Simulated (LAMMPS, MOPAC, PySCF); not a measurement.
How well does each level of theory give the lattice constant a of cubic BN?

Reference value: 3.593 Å (measured, corrected for zero-point motion; as tabulated in Goldzak et al. (2022), arXiv:2208.04865).

| level (code) | value (Å) |
|---|---|
| ExTeP BN.extep (LAMMPS) | 3.557 |
| PM7 semi-empirical Hartree-Fock (MOPAC) | 3.727 |
| PBE (PySCF) | 3.627 ± 0.02 |
| Hartree–Fock (PySCF) | 3.596 ± 0.02 |
| CCSD(T) (PySCF) | [?] |

Fill in the missing entries.


- CCSD(T) (PySCF), value (Å): 3.603 ± 0.02

Errors against the reference: ExTeP BN.extep -1.00 %, PM7 semi-empirical Hartree-Fock (MOPAC) +3.73 %, PBE +0.95 %, Hartree–Fock +0.08 %, CCSD(T) +0.28 %.

Hartree–Fock (+0.08 %) and CCSD(T) (+0.28 %) come nearest; their bars of 0.02 Å are too wide to rank one above the other. Farthest off: PM7 semi-empirical Hartree-Fock (MOPAC) (+3.73 %). Within 2 %: ExTeP BN.extep, PBE, Hartree–Fock, CCSD(T).

A ± on a computed value is a rough bar: the spread of its extrapolation, a floor set from checks against published values, or a statistical error. PM7 semi-empirical Hartree-Fock (MOPAC): the method was fitted mainly to molecules. PM7 semi-empirical Hartree-Fock (MOPAC): the run uses a supercell at the zone centre in place of a k mesh, and its stress and energy disagree by several GPa, so its lattice constant is rough.

Empirical potentials (ExTeP BN.extep) are fitted to chosen data: where that held the value shown, agreement is built in, and what lay outside the fit can be far off.

Differences are worked out from the printed values.
